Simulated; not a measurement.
# NH₃O (triplet): correlated methods under varied settings at distance N1–H4 along a hydrogen transfer = 1.277 Å, part 2 of 2

Gaussian basis; the settings change from run to run. The steps go on from the part before.

## (7) MP2 on ROHF/cc-pVDZ

Input file in.yaml:

```yaml
crystal:
  periodic: [false, false, false]
  atoms:
    - {symbol: N, position_ang: [-1.118940, -0.017258, -0.026862]}
    - {symbol: H, position_ang: [-1.416220, 0.950575, -0.026861]}
    - {symbol: H, position_ang: [-1.416219, -0.419557, 0.853398]}
    - {symbol: H, position_ang: [0.158060, -0.017258, -0.026862]}
    - {symbol: O, position_ang: [1.148060, -0.017257, -0.026862]}
basis:
  gaussian: {orbitals: cc-pVDZ}
magnetization: {spin_polarized: false, initial_magnetization: 2}
correlation: {method: mp2, electrons: outside_noble_gas}
output: {forces: true}
```

Launch:

```console
$ dft run in.yaml --threads 1 --pin off --events-out ev --progress --plain --max-ram 2393MiB
```

What it wrote:

```text
Functional definition: HF
  name "HF"
  cite "Fock, Z. Phys. 61, 126 (1930) doi:10.1007/BF01340294"
  parent pbe
  exchange = exact_x
  correlation = 0
393 factors; integrals over basis functions are off by at most 1.3e-3 eV
mean field evaluation 1: about -3556.3081 eV, gradient 3.1e1 eV
mean field evaluation 2: about -3556.3355 eV, gradient 3.1e1 eV
mean field evaluation 4: about -3561.1460 eV, gradient 8.3e0 eV
mean field evaluation 8: about -3562.4693 eV, gradient 1.2e0 eV
mean field evaluation 16: about -3562.4987 eV, gradient 3.8e-5 eV
mean field evaluation 32: about -3562.4704 eV, gradient 1.4e-6 eV
mean field evaluation 64: about -3562.4971 eV, gradient 1.8e-2 eV
mean field evaluation 96: about -3562.4704 eV, gradient 4.6e-6 eV
mean field evaluation 128: about -3562.4985 eV, gradient 6.2e-2 eV
mean field -3562.49867441 eV, -130.9194115361 hartree, gradient 1.7e-6 eV, S^2 2.000000; 9 other end points of the search recorded, 0 dependent functions left out
mean field evaluation 160: about -3552.3765 eV, gradient 2.8e1 eV
mean field evaluation 192: about -3562.7550 eV, gradient 8.0e-1 eV
mean field evaluation 224: about -3562.7432 eV, gradient 1.1e0 eV
2 core orbitals not correlated: weight in the atoms' cores, before any rotation towards them, 1.000 or more for the frozen orbitals, at most 0.000 for the correlated occupied ones
reference -3562.49867441 eV, -130.9194115361 hartree; 8, 6 occupied and 33, 35 virtual orbitals, 393 factors
second order -8.42076121 eV of doubles, -0.17395864 eV of singles
the calculation of the forces begins
Total energy: -3571.09339425 eV, -131.2352616648 hartree
Atom 0 at    -1.118940    -0.017258    -0.026862 Å, force    -2.387771    -0.721027    -1.122284 eV/Å
Atom 1 at    -1.416220     0.950575    -0.026861 Å, force    -0.148672     0.780410     0.303068 eV/Å
Atom 2 at    -1.416219    -0.419557     0.853398 Å, force    -0.148671    -0.048748     0.835772 eV/Å
Atom 3 at     0.158060    -0.017258    -0.026862 Å, force    -0.276141    -0.159133    -0.247692 eV/Å
Atom 4 at     1.148060    -0.017257    -0.026862 Å, force     2.961255     0.148498     0.231136 eV/Å
Dipole moment:    -0.604721     0.183204     0.285159 e Å
```

Run time: 1.3 s. Hardware: 1 thread of Arm Neoverse V2, shared host.

## (8) CCSDT(Q)/B on UHF/6-31G

Changes to in.yaml since step 7:

```diff
@@ -9,5 +9,6 @@
 basis:
-  gaussian: {orbitals: cc-pVDZ}
-magnetization: {spin_polarized: false, initial_magnetization: 2}
-correlation: {method: mp2, electrons: outside_noble_gas}
-output: {forces: true}
+  gaussian: {orbitals: 6-31G, fitting: {mean_field: def2-universal-jkfit}}
+magnetization: {spin_polarized: true, initial_magnetization: 2}
+hamiltonian: {pseudopotentials: {relativity: scalar}}
+correlation: {method: ccsdt_q_b, electrons: outside_noble_gas}
+scf: {omitted_lower_state_checks: [cluster_reference]}
```

The command is unchanged.

What it wrote:

```text
Functional definition: HF
  name "HF"
  cite "Fock, Z. Phys. 61, 126 (1930) doi:10.1007/BF01340294"
  parent pbe
  exchange = exact_x
  correlation = 0
these checks for a lower state are left out or cut short: cluster_reference
208 factors; integrals over basis functions are off by at most 2.4e-2 eV
mean field evaluation 1: about -3558.5277 eV, gradient 2.1e1 eV
mean field evaluation 2: about -3560.9783 eV, gradient 1.8e1 eV
mean field evaluation 4: about -3562.9031 eV, gradient 2.6e0 eV
mean field evaluation 8: about -3563.1867 eV, gradient 1.9e-1 eV
mean field evaluation 16: about -3562.9547 eV, gradient 2.5e0 eV
mean field evaluation 32: about -3563.1899 eV, gradient 2.6e-6 eV
mean field evaluation 64: about -3561.9211 eV, gradient 3.2e0 eV
mean field evaluation 96: about -3560.9579 eV, gradient 1.8e1 eV
mean field -3563.18994102 eV, -130.9448151158 hartree, gradient 2.0e-6 eV, S^2 2.019409; 13 other end points of the search recorded, 0 dependent functions left out
2 core orbitals not correlated: weight in the atoms' cores, before any rotation towards them, 1.000 or more for the frozen orbitals, at most 0.000 for the correlated occupied ones
reference -3563.18994102 eV, -130.9448151158 hartree; 8, 6 occupied and 14, 16 virtual orbitals, 208 factors
second order -4.91944255 eV of doubles, -0.00000000 eV of singles
cycle   1  -5.27953589 eV  change   -3.6e-1 eV  update   6.3e-2
cycle   2  -5.51115833 eV  change   -2.3e-1 eV  update   2.5e-2
cycle   3  -5.61464080 eV  change   -1.0e-1 eV  update   1.8e-2
cycle   4  -5.62121909 eV  change   -6.6e-3 eV  update   9.3e-3
cycle   5  -5.62256655 eV  change   -1.3e-3 eV  update   6.5e-3
cycle   6  -5.62711362 eV  change   -4.5e-3 eV  update   4.3e-3
cycle   7  -5.62867432 eV  change   -1.6e-3 eV  update   2.9e-3
cycle   8  -5.62928143 eV  change   -6.1e-4 eV  update   1.7e-3
cycle   9  -5.62976565 eV  change   -4.8e-4 eV  update   7.7e-4
cycle  10  -5.62969741 eV  change    6.8e-5 eV  update   3.7e-4
cycle  11  -5.62986132 eV  change   -1.6e-4 eV  update   2.0e-4
cycle  12  -5.62992753 eV  change   -6.6e-5 eV  update   1.0e-4
cycle  13  -5.62993368 eV  change   -6.2e-6 eV  update   6.5e-5
cycle  14  -5.62994382 eV  change   -1.0e-5 eV  update   3.7e-5
cycle  15  -5.62994118 eV  change    2.6e-6 eV  update   2.1e-5
cycle  16  -5.62994385 eV  change   -2.7e-6 eV  update   1.4e-5
cycle  17  -5.62994839 eV  change   -4.5e-6 eV  update   9.1e-6
cycle  18  -5.62994982 eV  change   -1.4e-6 eV  update   5.9e-6
cycle  19  -5.62994899 eV  change    8.3e-7 eV  update   4.0e-6
cycle  20  -5.62994728 eV  change    1.7e-6 eV  update   2.6e-6
cycle  21  -5.62994568 eV  change    1.6e-6 eV  update   1.6e-6
perturbative correction -0.01152719 eV, -0.0004236164 hartree
Total energy: -3568.83141389 eV, -131.1521354196 hartree
Relativity: scalar
Checks for a lower state left out: cluster_reference
```

It took 6 s on 1 thread of Arm Neoverse V2, shared host.

From the report: ⟨S²⟩ of the determinant 2.019 (pure triplet: 2.00); correlation -5.6415 eV; T1 0.022; largest double amplitude 0.05.

## (9) CCSD(T) on UHF/def2-mTZVP

Changes to in.yaml since step 8:

```diff
@@ -9,6 +9,5 @@
 basis:
-  gaussian: {orbitals: 6-31G, fitting: {mean_field: def2-universal-jkfit}}
+  gaussian: {orbitals: def2-mTZVP}
 magnetization: {spin_polarized: true, initial_magnetization: 2}
-hamiltonian: {pseudopotentials: {relativity: scalar}}
-correlation: {method: ccsdt_q_b, electrons: outside_noble_gas}
-scf: {omitted_lower_state_checks: [cluster_reference]}
+correlation: {method: ccsd_t, electrons: all}
+accuracy: high
```

Launched as before.

What it wrote:

```text
Functional definition: HF
  name "HF"
  cite "Fock, Z. Phys. 61, 126 (1930) doi:10.1007/BF01340294"
  parent pbe
  exchange = exact_x
  correlation = 0
933 factors; integrals over basis functions are off by at most 3.9e-9 eV
mean field evaluation 1: about -3559.8102 eV, gradient 2.0e1 eV
mean field evaluation 2: about -3559.8319 eV, gradient 2.0e1 eV
mean field evaluation 4: about -3563.1127 eV, gradient 4.4e0 eV
mean field evaluation 8: about -3563.6436 eV, gradient 8.8e-1 eV
mean field evaluation 16: about -3563.6866 eV, gradient 1.4e-4 eV
mean field evaluation 32: about -3563.6857 eV, gradient 8.7e-2 eV
mean field evaluation 64: about -3562.4538 eV, gradient 4.4e0 eV
mean field evaluation 96: about -3563.6517 eV, gradient 1.9e-8 eV
mean field evaluation 128: about -3561.3521 eV, gradient 1.6e1 eV
mean field evaluation 160: about -3563.6438 eV, gradient 7.4e-1 eV
mean field evaluation 192: about -3561.0304 eV, gradient 2.1e0 eV
mean field evaluation 224: about -3561.8857 eV, gradient 3.5e0 eV
mean field evaluation 256: about -3561.6019 eV, gradient 2.6e-1 eV
mean field evaluation 288: about -3561.5951 eV, gradient 4.2e-4 eV
mean field evaluation 320: about -3563.6516 eV, gradient 3.4e-2 eV
mean field evaluation 352: about -3561.7656 eV, gradient 1.7e0 eV
mean field evaluation 384: about -3556.5166 eV, gradient 1.1e1 eV
mean field evaluation 416: about -3563.3093 eV, gradient 2.7e0 eV
mean field evaluation 448: about -3560.2339 eV, gradient 1.4e1 eV
mean field -3563.68655614 eV, -130.9630653847 hartree, gradient 5.4e-8 eV, S^2 2.024211; 14 other end points of the search recorded, 0 dependent functions left out
determinant -3563.68655614 eV, -130.9630653847 hartree, with singles and doubles -3573.91946058 eV, -131.3391176866 hartree
determinant -3563.65168726 eV, -130.9617839770 hartree, with singles and doubles -3573.87444925 eV, -131.3374635510 hartree
determinant -3561.60284758 eV, -130.8864905074 hartree, with singles and doubles -3571.95738487 eV, -131.2670127343 hartree
determinant -3561.59512596 eV, -130.8862067431 hartree, with singles and doubles -3571.90328348 eV, -131.2650245447 hartree
determinant -3561.02879037 eV, -130.8653942942 hartree, with singles and doubles -3571.74298627 eV, -131.2591337312 hartree
determinant -3563.68655614 eV, -130.9630653847 hartree, with singles and doubles -3573.97819957 eV, -131.3412763048 hartree
determinant -3563.65168726 eV, -130.9617839770 hartree, with singles and doubles -3573.93073186 eV, -131.3395318987 hartree
reference -3563.68655614 eV, -130.9630653847 hartree; 10, 8 occupied and 42, 44 virtual orbitals, 933 factors
second order -9.43702785 eV of doubles, -0.00000000 eV of singles
cycle   1  -10.29164268 eV  change    7.5e-7 eV  update   2.7e-6
cycle   2  -10.29164245 eV  change    2.3e-7 eV  update   1.9e-6
cycle   3  -10.29164227 eV  change    1.8e-7 eV  update   1.3e-6
cycle   4  -10.29164267 eV  change   -4.0e-7 eV  update   5.6e-7
cycle   5  -10.29164280 eV  change   -1.3e-7 eV  update   3.4e-7
cycle   6  -10.29164263 eV  change    1.7e-7 eV  update   2.1e-7
cycle   7  -10.29164263 eV  change    2.5e-9 eV  update   1.1e-7
cycle   8  -10.29164264 eV  change   -7.7e-9 eV  update   6.9e-8
cycle   9  -10.29164262 eV  change    1.6e-8 eV  update   4.0e-8
cycle  10  -10.29164259 eV  change    3.1e-8 eV  update   2.3e-8
cycle  11  -10.29164249 eV  change    1.0e-7 eV  update   6.5e-8
cycle  12  -10.29164248 eV  change    1.0e-8 eV  update   2.1e-8
cycle  13  -10.29164248 eV  change    3.7e-9 eV  update   6.7e-9
cycle  14  -10.29164248 eV  change    1.1e-9 eV  update   3.0e-9
cycle  15  -10.29164247 eV  change   4.6e-10 eV  update   1.7e-9
cycle  16  -10.29164247 eV  change   4.6e-10 eV  update   1.2e-9
perturbative correction -0.23007704 eV, -0.0084551751 hartree
Total energy: -3574.20827565 eV, -131.3497314448 hartree
```

Wall time 21 s (1 thread of Arm Neoverse V2, shared host); peak memory 0.26 GiB.

From the report: ⟨S²⟩ of the determinant 2.024 (pure triplet: 2.00); correlation -10.5217 eV; T1 0.020; largest double amplitude 0.03.

## (10) The runs in one table

Where basis and cores are those of an earlier UCCSDT(Q)/cc-pVDZ run (-3572.1949 eV), and the state is the same kind, the miss against it is given. † marks a result that the program doubts.

```csv
level,correlated,functions,energy (eV),from UCCSDT(Q) (meV),time
"NEVPT4(SD)(4,3)/6-31G †",valence,24,-3566.5475,,0.33 s
MP2 on UHF/cc-pVDZ,outside noble gas,43,-3571.1033,1091.6,2.1 s
BCCD(T) on UHF/cc-pVDZ,outside noble gas,43,-3572.1609,34.1,1.3 s
HF/STO-3G,,13,-3514.8913,,0.09 s
"NEVPT2(10,6)/6-31G †",outside noble gas,24,-3565.6232,,0.66 s
MP2 on ROHF/cc-pVDZ,outside noble gas,43,-3571.0934,1101.5,1.3 s
CCSDT(Q)/B on UHF/6-31G (relativity set),outside noble gas,24,-3568.8314,,6 s
CCSD(T) on UHF/def2-mTZVP,all,52,-3574.2083,,21 s
```

## (11) What came out

The summary covers parts 1 to 2.

| quantity | value |
| --- | --- |
| runs | 8 |
| quickest | HF/STO-3G, 0.09 s |
| slowest | CCSD(T) on UHF/def2-mTZVP, 21 s |

**Reading.** Total energies in different bases, with other cores or another treatment of relativity can't be set against each other. CCSD(T) on UHF/def2-mTZVP took 234 times as long as HF/STO-3G; the jobs differ in more than the method. Among the correlated runs with a miss given, it spans +34 to +1102 meV.
